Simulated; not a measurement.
Rock-salt CaTe was calculated with BLYP (plane waves, PAW).

Run with plane-wave cutoff 520 eV, 10×10×10 k mesh, Fermi–Dirac smearing 0.01 eV, scalar-relativistic PAW data made under PBE.

Pressure at four volumes; x = ln(V/34.257 Å³). One pressure is withheld.

```json
[
 {"V (Å³/atom)": "32.202", "x": "-0.0619", "P (GPa)": "2.373"},
 {"V (Å³/atom)": "34.257", "x": "0.0000", "P (GPa)": "-0.013"},
 {"V (Å³/atom)": "35.627", "x": "0.0392", "P (GPa)": "-1.240"},
 {"V (Å³/atom)": "36.312", "x": "0.0583", "P (GPa)": "?"}
]
```

### Question
Pass a parabola P(x) through the three rows shown, estimate the bulk modulus and its pressure derivative near zero pressure, and predict the withheld pressure.

### Answer
Slopes between the rows: (-0.013 − (2.373))/(0.0000 − (-0.0619)) = -38.55 and (-1.240 − (-0.013))/(0.0392 − (0.0000)) = -31.30 GPa. Their difference over the span 0.1011 is c = 7.25/0.1011 = 71.7 GPa, so P(x) = 2.373 + (-38.55)(x − (-0.0619)) + 71.7 (x − (-0.0619))(x − (0.0000)). At the middle row B = −dP/dx = −[-38.55 + 71.7 × 0.0619] = 34.1 GPa, and B′ = dB/dP = 2c/B = 4.2. At x = 0.0583 the parabola gives -1.758 GPa; the run gives -1.765 GPa. The Birch–Murnaghan fit to the energies at all volumes has B0 = 34.0 GPa and B′ = 4.1.

Measured, for comparison: bulk modulus 41.8 GPa (temperature not stated, not corrected to a static lattice; as tabulated in Roshan et al. (2021), arXiv:2110.13857). Computed (rounded) less measured: bulk modulus -19 %.

Spin–orbit coupling is not included.
